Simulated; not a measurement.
# NO (nitric oxide): levels of theory compared

We compute a comparison of 6 runs (UHF/STO-3G, UB3LYP/STO-3G, UPBE/STO-3G, UPBE0/STO-3G, UCCSDT(Q)/STO-3G, UCCSDT/STO-3G) of NO (nitric oxide). 

The results are computed with an electronic-structure code.

43 further runs of the same task are left out: 3 that didn't finish, 40 set aside as unsound or not needed.

**Experimental background.**

Nitric oxide is a stable gaseous radical with a regular $^2\Pi$ ground state, the $^2\Pi_{1/2}$ component lying below $^2\Pi_{3/2}$ [1]. Its electric dipole moment is small, $0.15872 \pm 0.00002$ D, a value quoted from earlier work [1].

The rotational and fine-structure constants come from high-resolution spectroscopy, with $1\sigma$ uncertainties. A joint fit to several isotopologues gives $Y_{01} = 51111.1842 \pm 0.0011$ MHz for $^{14}$N$^{16}$O [1]. This Dunham coefficient is close to, but not identical with, the Born–Oppenheimer equilibrium rotational constant. The same fit gives an equilibrium spin-orbit constant of $3695477.03 \pm 0.21$ MHz [1]. For $^{14}$N$^{18}$O in its vibrational ground state, terahertz measurements at room temperature on gas enriched to 97% in $^{18}$O give $3691991.767 \pm 0.053$ MHz [1]. The two differ by about 3485 MHz, mostly because the second is averaged over zero-point vibration; a calculation at the equilibrium bond length is therefore better compared with the first.

The magnetic hyperfine constants of $^{14}$N, measured in $^{14}$N$^{18}$O ($v=0$), are $a = 84.214 \pm 0.039$ MHz for the nuclear spin-orbital term, $b_F = 22.425 \pm 0.14$ MHz for the Fermi contact term, and $c = -58.871 \pm 0.2$ MHz and $d = 112.585 \pm 0.011$ MHz for the dipolar terms [1]. For $^{17}$O, the joint fit gives $a = -173.0583 \pm 0.01$ MHz, $b_F = -35.460 \pm 0.11$ MHz, $c = 92.871 \pm 0.17$ MHz and $d = -206.1216 \pm 0.007$ MHz [1]. All four signs are reversed between the nuclei, as their magnetic moments have opposite signs.

The quadrupole coupling constants of $^{14}$N in $^{14}$N$^{18}$O are $eQq_1 = -1.837 \pm 0.027$ MHz (axial) and $eQq_2 = 23.76 \pm 0.74$ MHz (perpendicular) [1]. The corresponding $^{17}$O values are $-1.425 \pm 0.047$ MHz and $-30.02 \pm 1.6$ MHz [1].

At the nitrogen K-edge, the static soft X-ray absorption spectrum of the gas, recorded with a high-harmonic source, has a strong peak at 399.8 eV and weak peaks around 407.5 eV [2]. They are assigned, with the help of ab initio calculations, to excitation of a nitrogen 1s electron into the $2\pi$ orbital and into Rydberg orbitals, respectively [2]. The measured spectrum agrees well with a synchrotron reference [2].

Sources

[1] "Terahertz spectroscopy of N$^{18}$O and isotopic invariant fit of several nitric oxide isotopologs" (2014, arXiv:1412.4974)
[2] "Real-time observation of electronic, vibrational, and rotational dynamics in nitric oxide with attosecond soft X-ray pulses at 400 eV" (2019, arXiv:1904.10456)

This is context; the session makes no direct comparison.

## Step 1: Starting point

NO has 2 atoms, charge 0, and is taken as a doublet. SMILES: `[N]=O`. The O2–N1 distance was set to 2.311 Å, away from the relaxed value.

## Step 2: The energy at UHF/STO-3G (run 1)

Contents of job.yaml:

```yaml
crystal:
  periodic: [false, false, false]
  atoms:
    - {symbol: "N", position_ang: [-1.470715, 0.538359, -0.742003]}
    - {symbol: O, position_ang: [0.490230, -0.179450, 0.247330]}
basis:
  gaussian: {orbitals: STO-3G}
magnetization: {spin_polarized: true, initial_magnetization: 1}
hamiltonian: {xc: hf}
accuracy: high
```

The run is started by

```sh
$ dft run job.yaml --threads 1 --pin off --max-ram 2610MiB --events-out events.jsonl --progress --plain --runs-dir runs
```

Log:

```text
Warning: RAYON_NUM_THREADS=1 ignored (pool sized by the plan → 1); use --threads N
Functional definition: HF
  name "HF"
  exchange = exact_x
  correlation = 0
145 factors; integrals over basis functions are off by at most 3.2e-8 eV
mean field evaluation 1: about -3425.3467 eV, gradient 4.0e1 eV
mean field evaluation 2: about -3425.3573 eV, gradient 4.0e1 eV
mean field evaluation 4: about -3413.1157 eV, gradient 2.2e1 eV
mean field evaluation 8: about -3456.5939 eV, gradient 1.4e1 eV
mean field evaluation 16: about -3462.0790 eV, gradient 1.2e-4 eV
mean field evaluation 32: about -3470.0661 eV, gradient 2.2e-1 eV
mean field evaluation 64: about -3467.5950 eV, gradient 4.9e-2 eV
mean field evaluation 96: about -3461.8025 eV, gradient 3.5e0 eV
mean field evaluation 128: about -3466.6552 eV, gradient 1.5e-2 eV
mean field -3470.08312231 eV, -127.5232026381 hartree, gradient 4.3e-8 eV, S^2 2.716565; 6 other end points of the search recorded, 0 dependent functions left out
reference -3470.08312231 eV, -127.5232026381 hartree; 8, 7 occupied and 2, 3 virtual orbitals, 145 factors
Total energy: -3470.08312231 eV, -127.5232026381 hartree
```

Run time: 0.19 s. Hardware: 1 thread of Arm Neoverse V1, shared host.

## Step 3: The energy at UB3LYP/STO-3G (run 2)

Contents of molecule.yaml:

```yaml
crystal:
  periodic: [false, false, false]
  atoms:
    - symbol: "N"
      position_ang: [-1.470715, 0.538359, -0.742003]
    - symbol: O
      position_ang: [0.490230, -0.179450, 0.247330]
basis:
  gaussian: {orbitals: STO-3G}
magnetization: {spin_polarized: true, initial_magnetization: 1}
hamiltonian: {xc: {name: B3LYP}}
accuracy: high
```

The run is started by

```sh
$ dft run molecule.yaml --threads 1 --pin off --max-ram 2610MiB --events-out events.jsonl --progress --plain --runs-dir runs
```

Log:

```text
Warning: RAYON_NUM_THREADS=1 ignored (pool sized by the plan → 1); use --threads N
Functional definition: B3LYP
  name "B3LYP"
  parameter a0 = 0.2
  parameter ax = 0.72
  parameter ac = 0.81
  exchange = (1 - a0 - ax)*slater_x + ax*b88_x + a0*exact_x
  correlation = (1 - ac)*vwn_rpa_c + ac*lyp_c
145 factors; integrals over basis functions are off by at most 3.2e-8 eV
mean field evaluation 1: about -3457.4182 eV, gradient 4.8e1 eV
mean field evaluation 2: about -3353.3499 eV, gradient 2.3e1 eV
mean field evaluation 4: about -3423.9648 eV, gradient 1.7e1 eV
mean field evaluation 8: about -3479.8554 eV, gradient 1.6e0 eV
mean field evaluation 16: about -3479.9281 eV, gradient 1.1e-8 eV
mean field evaluation 32: about -3481.0695 eV, gradient 8.5e-1 eV
mean field -3481.23786643 eV, -127.9331319236 hartree, gradient 1.0e-8 eV, S^2 2.591791; 2 other end points of the search recorded, 0 dependent functions left out
reference -3481.23788341 eV, -127.9331325474 hartree; 8, 7 occupied and 2, 3 virtual orbitals, 145 factors
Total energy: -3481.23788341 eV, -127.9331325474 hartree
```

It took 1.5 s on 1 thread of Arm Neoverse V1, shared host; peak memory 0.09 GiB.

Run 3 isn't shown in full; the table further down has it.

## Step 4: The energy at UPBE0/STO-3G (run 4)

Contents of molecule.yaml:

```yaml
basis:
  gaussian: {orbitals: STO-3G}
crystal:
  periodic: [false, false, false]
  atoms:
    - symbol: N
      position_ang: [-1.470715, 0.538359, -0.742003]
    - symbol: O
      position_ang: [0.490230, -0.179450, 0.247330]
magnetization: {spin_polarized: true, initial_magnetization: 1}
accuracy: high
hamiltonian: {xc: {name: PBE0}}
```

The run is started by

```sh
$ dft run molecule.yaml --threads 1 --pin off --max-ram 2610MiB --events-out events.jsonl --progress --plain --runs-dir runs
```

Log:

```text
Warning: RAYON_NUM_THREADS=1 ignored (pool sized by the plan → 1); use --threads N
Functional definition: PBE0
  name "PBE0"
  parameter a = 0.25
  parameter kappa = 0.804
  parameter beta = 0.06672455060314922
  exchange = (1 - a)*pbe_x(kappa = kappa, mu = beta*pi^2/3) + a*exact_x
  correlation = pbe_c(beta = beta)
145 factors; integrals over basis functions are off by at most 3.2e-8 eV
mean field evaluation 1: about -3451.6127 eV, gradient 4.8e1 eV
mean field evaluation 2: about -3350.3883 eV, gradient 2.3e1 eV
mean field evaluation 4: about -3420.9849 eV, gradient 1.8e1 eV
mean field evaluation 8: about -3475.2824 eV, gradient 4.7e0 eV
mean field evaluation 16: about -3476.8530 eV, gradient 7.4e-7 eV
mean field evaluation 32: about -3478.2663 eV, gradient 3.8e-1 eV
mean field -3478.29131402 eV, -127.8248481197 hartree, gradient 3.4e-8 eV, S^2 2.625233; 2 other end points of the search recorded, 0 dependent functions left out
reference -3478.29131474 eV, -127.8248481460 hartree; 8, 7 occupied and 2, 3 virtual orbitals, 145 factors
Total energy: -3478.29131474 eV, -127.8248481460 hartree
```

It took 1.5 s on 1 thread of Arm Neoverse V1, shared host.

Run 5 isn't shown in full; the table further down has it.

## Step 5: The energy at UCCSDT/STO-3G (run 6)

Contents of molecule.yaml:

```yaml
crystal:
  periodic: [false, false, false]
  atoms:
    - symbol: N
      position_ang: [-1.470715, 0.538359, -0.742003]
    - symbol: O
      position_ang: [0.490230, -0.179450, 0.247330]
basis:
  gaussian:
    orbitals: STO-3G
magnetization:
  spin_polarized: true
  initial_magnetization: 1
correlation:
  method: ccsdt
  frozen_orbitals: {"N": 1, O: 1}
accuracy: high
scf:
  omitted_lower_state_checks: [cluster_reference, increment]
```

The run is started by

```sh
$ dft run molecule.yaml --threads 1 --pin off --max-ram 2610MiB --events-out events.jsonl --progress --plain --runs-dir runs
```

Log:

```text
Warning: RAYON_NUM_THREADS=1 ignored (pool sized by the plan → 1); use --threads N
[... 16 lines left out ...]
2 core orbitals not correlated: weight in the atoms' cores, before any rotation towards them, 1.000 or more for the frozen orbitals, at most 0.000 for the correlated occupied ones
[... 97 lines left out ...]
Total energy: -3470.17489553 eV, -127.5265752418 hartree
Checks for a lower state left out: cluster_reference, increment
```

Run time: 0.96 s. Hardware: 1 thread of Arm Neoverse V1, shared host.

## Step 6: The series

```
run             level  frozen core orbitals  energy (Eh)   ⟨S²⟩  wall time
  1        UHF/STO-3G                     –  -127.523203  2.717     0.19 s
  2     UB3LYP/STO-3G                     –  -127.933133  2.592      1.5 s
  3       UPBE/STO-3G                     –  -127.781546  2.473      1.9 s
  4      UPBE0/STO-3G                     –  -127.824848  2.625      1.5 s
  5  UCCSDT(Q)/STO-3G                     2  -127.526587  2.717      2.2 s
  6     UCCSDT/STO-3G                     2  -127.526575  2.717     0.96 s
```

## Step 7: What came out

```
                                          quantity          value
                               run 6: total energy  -127.52658 Eh
run 6: correlation energy (2 core orbitals frozen)       -3.4 mEh
          run 6: ⟨S²⟩ of the reference determinant          2.717
                              run 6: T1 diagnostic          0.018
```

In words: Below the UHF energy at the same shape and in the same basis (STO-3G): UCCSDT(Q) -3.4 mEh; UCCSDT -3.4 mEh. Totals of different functionals can't be ranked against each other. In runs 1, 2, 3, 4, 5, 6 the basis is minimal, so the values are rough. Spin contamination of the reference: run 1 ⟨S²⟩ = 2.72, run 5 ⟨S²⟩ = 2.72, run 6 ⟨S²⟩ = 2.72, run 4 ⟨S²⟩ = 2.63, run 2 ⟨S²⟩ = 2.59, run 3 ⟨S²⟩ = 2.47. Where it is this large, the reference is a mixture of spin states, and values that rest on it are in doubt. All runs together took 8.2 s, the longest 2.2 s.
